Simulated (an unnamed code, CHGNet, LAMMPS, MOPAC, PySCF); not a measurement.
# How well does each level of theory give the lattice constant a of rock-salt MgO?

Reference value: 4.189 Å (measured, static lattice: zero-point anharmonic expansion removed; as tabulated in Mejia-Rodriguez and Trickey (2018), arXiv:1807.09216).

```
level (code)                                 value (Å)
-------------------------------------------  ---------
ionic model pedone2006 (rigid ions, LAMMPS)      4.240
AM1 semi-empirical Hartree-Fock (MOPAC)          4.697
CHGNet-r²SCAN                                    4.203
LDA (unnamed code)                                     4.160
PBE (unnamed code)                                     4.254
PBE-D4 (unnamed code)                                  4.226
rVV10 (unnamed code)                                   4.253
r²SCAN+rVV10 (unnamed code)                                …
B3LYP (VWN-RPA form) (unnamed code)                    4.223
Hartree–Fock (unnamed code)                                …
MP2 (PySCF)                                          …
CCSD(T) (PySCF)                                      …
```

Q: Fill in the missing entries.

A: 
- r²SCAN+rVV10 (unnamed code), value (Å): 4.195
- Hartree–Fock (unnamed code), value (Å): 4.184
- MP2 (PySCF), value (Å): 4.247 ± 0.02
- CCSD(T) (PySCF), value (Å): 4.236 ± 0.02

Errors against the reference: ionic model pedone2006 +1.22 %, AM1 semi-empirical Hartree-Fock (MOPAC) +12.1 %, CHGNet-r²SCAN +0.33 %, LDA -0.69 %, PBE +1.55 %, PBE-D4 +0.88 %, rVV10 +1.53 %, r²SCAN+rVV10 +0.14 %, B3LYP (VWN-RPA form) +0.81 %, Hartree–Fock -0.12 %, MP2 +1.38 %, CCSD(T) +1.12 %.

Once the reference is moved by up to 0.12 % (a margin picked here for doubts on the reference and the settings) and values within 0.10 % count as equal, the nearest can be Hartree–Fock (-0.12 %) or r²SCAN+rVV10 (+0.14 %). Farthest off among them: AM1 semi-empirical Hartree-Fock (MOPAC) (+12.1 %). Within 0.5 %: CHGNet-r²SCAN, r²SCAN+rVV10, Hartree–Fock.

A ± on a computed value is a rough bar: the spread of its extrapolation, a floor set from checks against published values, or a statistical error. The MP2 run leaves the Mg 2s and 2p shells out of the correlation, and the CCSD(T) value carries an MP2 correction. The bars don't cover the effect of frozen shells, which can be a good part of these two levels' misses: correlating them usually shortens bonds to Mg. AM1 semi-empirical Hartree-Fock (MOPAC): the cell moved over 20 % in volume from its start. AM1 semi-empirical Hartree-Fock (MOPAC): the method was fitted mainly to molecules. AM1 semi-empirical Hartree-Fock (MOPAC): the run uses a supercell at the zone centre in place of a k mesh. Cutoffs and k meshes differ between the levels. The unnamed code's density-functional and Hartree–Fock values are scalar-relativistic unless marked +SOC, with PAW data made under PBE.

Empirical potentials (ionic model pedone2006) are fitted to chosen data: where that held the value shown, agreement is built in, and what lay outside the fit can be far off. Machine-learned potentials (CHGNet-r²SCAN) are trained on DFT data: a solid inside that data is no test of them.

Differences are worked out from the printed values.
